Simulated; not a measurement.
**The cluster PS2 (doublet): single points with varied inputs**

Aim: run the cluster PS2 (doublet) under a spread of inputs, and see what each costs and gives.

Method: the settings change from run to run; program: unnamed code, Gaussian basis.

### 1 The molecule

An earlier PBE-D4 in a triple-zeta def2 set relaxation fixed the geometry.

3 atoms, charge 0, spin multiplicity 2.

Atoms are counted from 1 here; the program's logs count them from 0.

Bond lengths: P1–S2 1.937 Å, P1–S3 1.937 Å. Angles: S2–P1–S3 131.8°.

### 2 SPW92/cc-pVTZ

Set apart from the defaults: relativity set to scalar.

in.yaml reads:

```yaml
crystal:
  periodic: [false, false, false]
  atoms:
    - {symbol: P, position_ang: [0.452480, -0.261708, 0.066469]}
    - {symbol: S, position_ang: [-0.151468, -0.181560, -1.772288]}
    - {symbol: S, position_ang: [-0.301011, 0.443268, 1.705819]}
basis:
  gaussian: {orbitals: cc-pVTZ}
magnetization: {spin_polarized: true, initial_magnetization: 1}
hamiltonian: {xc: {name: SPW92}, pseudopotentials: {relativity: scalar}}
scf: {omitted_lower_state_checks: [starts]}
```

Launch:

```sh
dft run in.yaml --threads 4 --pin off --events-out ev --progress --plain --max-ram 3916MiB
```

Output:

```text
Functional definition: SPW92
  name "SPW92"
  cite "Dirac, Proc. Camb. Phil. Soc. 26, 376 (1930) doi:10.1017/S0305004100016108"
  cite "Slater, Phys. Rev. 81, 385 (1951) doi:10.1103/PhysRev.81.385"
  cite "Perdew & Wang, Phys. Rev. B 45, 13244 (1992) doi:10.1103/PhysRevB.45.13244"
  exchange = slater_x
  correlation = pw_c
these checks for a lower state are left out or cut short: starts
801 factors; their error is unknown
mean field evaluation 1: about -30923.3997 eV, gradient 1.4e1 eV
mean field evaluation 2: about -30922.3140 eV, gradient 2.0e1 eV
mean field evaluation 4: about -30924.5084 eV, gradient 1.7e0 eV
mean field evaluation 8: about -30924.4869 eV, gradient 3.6e-2 eV
mean field evaluation 16: about -30924.4869 eV, gradient 1.8e-5 eV
mean field -30924.48691007 eV, -1136.4539325749 hartree, gradient 1.8e-5 eV, S^2 0.751435; 0 other end points of the search recorded, 0 dependent functions left out
reference -30924.48693494 eV, -1136.4539334888 hartree; 24, 23 occupied and 78, 79 virtual orbitals, 801 factors
Total energy: -30924.48693494 eV, -1136.4539334888 hartree
Relativity: scalar
Checks for a lower state left out: starts
```

Wall time 0.6 s (4 threads of Arm Neoverse V1, shared host).

⟨S²⟩ 0.751.

### 3 RPA/def2-mTZVP

This run has correlated electrons set to outside_noble_gas.

in.yaml reads:

```yaml
crystal:
  periodic: [false, false, false]
  atoms:
    - {symbol: P, position_ang: [0.452480, -0.261708, 0.066469]}
    - {symbol: S, position_ang: [-0.151468, -0.181560, -1.772288]}
    - {symbol: S, position_ang: [-0.301011, 0.443268, 1.705819]}
basis:
  gaussian: {orbitals: def2-mTZVP}
magnetization: {spin_polarized: true, initial_magnetization: 1}
hamiltonian: {xc: {name: HSE06}}
correlation: {method: rpa, electrons: outside_noble_gas}
```

The command is unchanged.

Output:

```text
Functional definition: HSE06
  name "HSE06"
  cite "Heyd, Scuseria & Ernzerhof, J. Chem. Phys. 118, 8207 (2003) doi:10.1063/1.1564060"
  cite "Krukau, Vydrov, Izmaylov & Scuseria, J. Chem. Phys. 125, 224106 (2006) doi:10.1063/1.2404663"
  cite "Heyd & Scuseria, J. Chem. Phys. 120, 7274 (2004) doi:10.1063/1.1668634"
  cite "Ernzerhof & Perdew, J. Chem. Phys. 109, 3313 (1998) doi:10.1063/1.476928"
  cite "Perdew, Burke & Ernzerhof, Phys. Rev. Lett. 77, 3865 (1996) doi:10.1103/PhysRevLett.77.3865"
  parent pbe
  parameter a = 0.25
  parameter omega = 0.11/bohr
  # The whole range is PBE's own exchange, as in plane waves. The composition of these papers is wPBEh.
  exchange = pbe_x - a*pbe_x_sr(omega) + a*exact_x_sr(omega)
  correlation = pbe_c
561 factors; integrals over basis functions are off by at most 6.8e-4 eV
53 factors; integrals over basis functions are off by at most 4.2e-7 eV
mean field evaluation 1: about -30947.2719 eV, gradient 1.1e1 eV
mean field evaluation 2: about -30947.3549 eV, gradient 1.1e1 eV
mean field evaluation 4: about -30947.9934 eV, gradient 3.9e0 eV
mean field evaluation 8: about -30948.0891 eV, gradient 4.8e-2 eV
mean field evaluation 16: about -30948.0891 eV, gradient 5.7e-5 eV
mean field -30948.08912335 eV, -1137.3212979150 hartree, gradient 4.5e-6 eV, S^2 0.756256; 2 other end points of the search recorded, 0 dependent functions left out
15 core orbitals not correlated: weight in the atoms' cores, before any rotation towards them, 1.000 or more for the frozen orbitals, at most 0.000 for the correlated occupied ones
reference -30905.93879278 eV, -1135.7723018370 hartree; 9, 8 occupied and 42, 43 virtual orbitals, 561 factors
Total energy: -30921.21470304 eV, -1136.3336811846 hartree
```

It took 1.6 s on 4 threads of Arm Neoverse V1, shared host.

⟨S²⟩ 0.756.

### 4 PBE0/cc-pVTZ

Options: coordinates scaled by 1.12, D3(BJ) dispersion.

in.yaml reads:

```yaml
crystal:
  periodic: [false, false, false]
  atoms:
    - {symbol: P, position_ang: [0.506777, -0.293113, 0.074446]}
    - {symbol: S, position_ang: [-0.169645, -0.203347, -1.984963]}
    - {symbol: S, position_ang: [-0.337133, 0.496460, 1.910517]}
basis:
  gaussian: {orbitals: cc-pVTZ}
magnetization: {spin_polarized: true, initial_magnetization: 1}
hamiltonian: {xc: {name: PBE0}, dispersion: d3bj}
scf: {omitted_lower_state_checks: [starts]}
output: {forces: true}
```

Launched as before.

Output:

```text
Functional definition: PBE0
  name "PBE0"
  cite "Adamo & Barone, J. Chem. Phys. 110, 6158 (1999) doi:10.1063/1.478522"
  cite "Perdew, Burke & Ernzerhof, Phys. Rev. Lett. 77, 3865 (1996) doi:10.1103/PhysRevLett.77.3865"
  parent pbe
  parameter a = 0.25
  parameter kappa = 0.804
  parameter beta = 0.06672455060314922
  exchange = (1 - a)*pbe_x(kappa = kappa, mu = beta*pi^2/3) + a*exact_x
  correlation = pbe_c(beta = beta)
these checks for a lower state are left out or cut short: starts
852 factors; their error is unknown
mean field evaluation 1: about -30946.9815 eV, gradient 1.5e1 eV
mean field evaluation 2: about -30939.8485 eV, gradient 3.7e1 eV
mean field evaluation 4: about -30948.4433 eV, gradient 1.1e0 eV
mean field evaluation 8: about -30948.4548 eV, gradient 2.8e-2 eV
mean field evaluation 16: about -30948.5609 eV, gradient 4.2e-4 eV
mean field -30948.56088965 eV, -1137.3386350067 hartree, gradient 3.6e-6 eV, S^2 0.766155; 0 other end points of the search recorded, 0 dependent functions left out
the calculation of the forces begins
reference -30948.56091021 eV, -1137.3386357622 hartree; 24, 23 occupied and 78, 79 virtual orbitals, 852 factors
Total energy: -30948.64938119 eV, -1137.3418870106 hartree
Atom 0 at     0.506777    -0.293113     0.074446 Å, force    -2.504457     1.448543    -0.367905 eV/Å
Atom 1 at    -0.169645    -0.203347    -1.984963 Å, force     1.091960    -0.054629     3.911523 eV/Å
Atom 2 at    -0.337133     0.496460     1.910517 Å, force     1.412497    -1.393915    -3.543618 eV/Å
Dipole moment:     0.101130    -0.058492     0.014856 e Å
Checks for a lower state left out: starts
```

Run time: 2.8 s. Hardware: 4 threads of Arm Neoverse V1, shared host.

Largest force 4.061 eV/Å, dipole 0.57 D, ⟨S²⟩ 0.766.

### 5 PBE0/x2c-TZVPPall

Set apart from the defaults: atoms shaken by 0.08 Å, a grid of angular degree 11, D4 dispersion.

in.yaml reads:

```yaml
crystal:
  periodic: [false, false, false]
  atoms:
    - {symbol: P, position_ang: [0.351255, -0.253860, 0.065040]}
    - {symbol: S, position_ang: [-0.201969, -0.115625, -1.691895]}
    - {symbol: S, position_ang: [-0.284358, 0.267830, 1.795867]}
basis:
  gaussian: {orbitals: x2c-TZVPPall, final_grid: {core_spheres: 5, valence_spheres: 4, degree: 11}}
magnetization: {spin_polarized: true, initial_magnetization: 1}
hamiltonian: {xc: {name: PBE0}, dispersion: d4}
scf: {omitted_lower_state_checks: [starts]}
output: {forces: true}
```

Launched as before.

Output:

```text
Functional definition: PBE0
  name "PBE0"
  cite "Adamo & Barone, J. Chem. Phys. 110, 6158 (1999) doi:10.1063/1.478522"
  cite "Perdew, Burke & Ernzerhof, Phys. Rev. Lett. 77, 3865 (1996) doi:10.1103/PhysRevLett.77.3865"
  parent pbe
  parameter a = 0.25
  parameter kappa = 0.804
  parameter beta = 0.06672455060314922
  exchange = (1 - a)*pbe_x(kappa = kappa, mu = beta*pi^2/3) + a*exact_x
  correlation = pbe_c(beta = beta)
these checks for a lower state are left out or cut short: starts
916 factors; their error is unknown
mean field evaluation 1: about -31030.3832 eV, gradient 1.1e1 eV
mean field evaluation 2: about -31030.3338 eV, gradient 1.2e1 eV
mean field evaluation 4: about -31031.0553 eV, gradient 9.9e-1 eV
mean field evaluation 8: about -31031.1833 eV, gradient 2.5e-1 eV
mean field evaluation 16: about -31031.1835 eV, gradient 1.5e-4 eV
mean field -31031.18345848 eV, -1140.3749584076 hartree, gradient 7.4e-5 eV, S^2 0.757843; 0 other end points of the search recorded, 0 dependent functions left out
the calculation of the forces begins
reference -31031.18346530 eV, -1140.3749586582 hartree; 24, 23 occupied and 102, 103 virtual orbitals, 916 factors
Total energy: -31031.27728308 eV, -1140.3784063979 hartree
Relativity: scalar
Atom 0 at     0.351255    -0.253860     0.065040 Å, force     0.966273    -0.312895     2.330419 eV/Å
Atom 1 at    -0.201969    -0.115625    -1.691895 Å, force    -0.854557     0.272723    -2.102284 eV/Å
Atom 2 at    -0.284358     0.267830     1.795867 Å, force    -0.111715     0.040172    -0.228134 eV/Å
Dipole moment:     0.052223    -0.034913    -0.060062 e Å
Checks for a lower state left out: starts
```

Wall time 1.6 s (4 threads of Arm Neoverse V1, shared host).

Largest force 2.542 eV/Å, dipole 0.42 D, ⟨S²⟩ 0.758.

### 6 All runs side by side

```csv
level,charge,multiplicity,geometry,functions,energy (eV),time
SPW92/cc-pVTZ,0,2,relaxed,102,-30924.487,0.6 s
RPA/def2-mTZVP,0,2,relaxed,66,-30921.215,1.6 s
PBE0/cc-pVTZ,0,2,scaled,102,-30948.649,2.8 s
PBE0/x2c-TZVPPall,0,2,shaken,126,-31031.277,1.6 s
```

### 7 Results

| quantity | value |
| --- | --- |
| runs | 4 |
| quickest | SPW92/cc-pVTZ, 0.6 s |
| slowest | PBE0/cc-pVTZ, 2.8 s |
| spread of total energies, same state and geometry | 3.3 eV |

Run time spans a factor of 5, from SPW92/cc-pVTZ to PBE0/cc-pVTZ. The jobs differ in tasks and options as well as level. Some of these runs are scalar-relativistic and others not, which shifts the totals of all-electron atoms past neon by several eV an atom and more; core potentials, where a basis has them, take the core out of the total altogether.
